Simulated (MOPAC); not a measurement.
Input file for MOPAC: PM3 on HCl, a point of a bond scan (R = 1.154 Å).

```
PM3 1SCF PRECISE CHARGE=0 THREADS=1
ClH

Cl    -0.00000000 1    -0.00000000 1    -0.07122300 1
H      0.00000000 1     0.00000000 1     1.08258964 1
```

The log:

```
*******************************************************************************
 **                                                                           **
 **                              MOPAC v23.2.5                                **
 **                                                                           **
 *******************************************************************************
 ** MOPAC's Digital Object Identifier: https://doi.org/10.5281/zenodo.6511958 **
 **                                                                           **
 ** Please cite the open-source release paper for use of this MOPAC version:  **
 ** J. E. Moussa and J. J. P. Stewart (2026)                                  **
 ** MOPAC: An open-source semiempirical molecular orbital program             **
 ** J. Open Source Softw., 11(119), 8025, https://doi.org/10.21105/joss.08025 **
 *******************************************************************************

                              PM3 CALCULATION RESULTS

 *******************************************************************************
 *  PM3        - The PM3 Hamiltonian to be used
 *
 *
 *
 *                 CHARGE ON SYSTEM = 0
 *
 *
 *
 *  PRECISE    - TIGHTER CRITERIA TO BE USED
 *  1SCF       - DO 1 SCF AND THEN STOP
 *  THREADS=1  - MULTI-THREADING NOT USED
 *  T=         - A TIME OF 172800.0 SECONDS REQUESTED
 *  DUMP=N     - RESTART FILE WRITTEN EVERY 7200.0 SECONDS REQUESTED
 *******************************************************************************
PM3 1SCF PRECISE CHARGE=0 THREADS=1
 ClH

   ATOM   CHEMICAL          X               Y               Z
  NUMBER   SYMBOL      (ANGSTROMS)     (ANGSTROMS)     (ANGSTROMS)

     1      Cl         -0.00000000  *  -0.00000000  *  -0.07122300  *
     2       H          0.00000000  *   0.00000000  *   1.08258964  *



          CARTESIAN COORDINATES

    NO.       ATOM           X           Y           Z

     1        Cl         -0.0000     -0.0000     -0.0712
     2         H          0.0000      0.0000      1.0826

  H: (PM3): J. J. P. STEWART, J. COMP. CHEM. 10, 209 (1989).
 Cl: (PM3): J. J. P. STEWART, J. COMP. CHEM. 10, 209 (1989).

           Empirical Formula: H Cl  =     2 atoms



      MOLECULAR POINT GROUP   :   C*v


      RHF CALCULATION, NO. OF DOUBLY OCCUPIED LEVELS = 4


 -------------------------------------------------------------------------------
 PM3 1SCF PRECISE CHARGE=0 THREADS=1
 ClH



     1SCF WAS SPECIFIED, SO BFGS WAS NOT USED
     SCF FIELD WAS ACHIEVED


                              PM3 CALCULATION
                                                       MOPAC v23.2.5 Linux




          FINAL HEAT OF FORMATION =        -15.34698 KCAL/MOL =     -64.21175 KJ/MOL


          COSMO AREA              =         54.00 SQUARE ANGSTROMS
          COSMO VOLUME            =         37.03 CUBIC ANGSTROMS

          IONIZATION POTENTIAL    =         11.086129 EV
          HOMO LUMO ENERGIES (EV) =        -11.086  2.078
          NO. OF FILLED LEVELS    =          4
          MOLECULAR WEIGHT        =         36.4609         POINT GROUP:  C*v

          MOLECULAR DIMENSIONS (Angstroms)

            Atom       Atom       Distance
            H     2   Cl     1     1.15381
            H     2   Cl     1     0.00000
           Cl     1    H     2     0.00000


          SCF CALCULATIONS        =          1





   ATOM   CHEMICAL          X               Y               Z
  NUMBER   SYMBOL      (ANGSTROMS)     (ANGSTROMS)     (ANGSTROMS)

     1      Cl         -0.00000000  *  -0.00000000  *  -0.07122300  *
     2       H          0.00000000  *   0.00000000  *   1.08258964  *

                             CARTESIAN COORDINATES

   1   Cl       -0.000000000    -0.000000000    -0.071223000
   2    H        0.000000000     0.000000000     1.082589640


           Empirical Formula: H Cl  =     2 atoms



      MOLECULAR POINT GROUP   :   C*v


                  EIGENVALUES
 -56.17083 -15.34828 -11.08613 -11.08613   2.07796


              NET ATOMIC CHARGES AND DIPOLE CONTRIBUTIONS

  ATOM NO.   TYPE          CHARGE      No. of ELECS.   s-Pop       p-Pop
    1         Cl          -0.089412        7.0894     1.95931     5.13010
    2          H           0.089412        0.9106     0.91059
 DIPOLE           X         Y         Z       TOTAL
 POINT-CHG.     0.000     0.000     0.496     0.496
 HYBRID        -0.000     0.000     0.878     0.878
 SUM           -0.000     0.000     1.373     1.373


          ATOMIC ORBITAL ELECTRON POPULATIONS

     Atom    s        px        py        pz
    1 Cl   1.95931   2.00000   2.00000   1.13010
    2  H   0.91059

 **********************
 *                    *
 * JOB ENDED NORMALLY *
 *                    *
 **********************




 == MOPAC DONE ==
```

The run finished.

Cost: about 0.020 core-seconds (a rough figure).
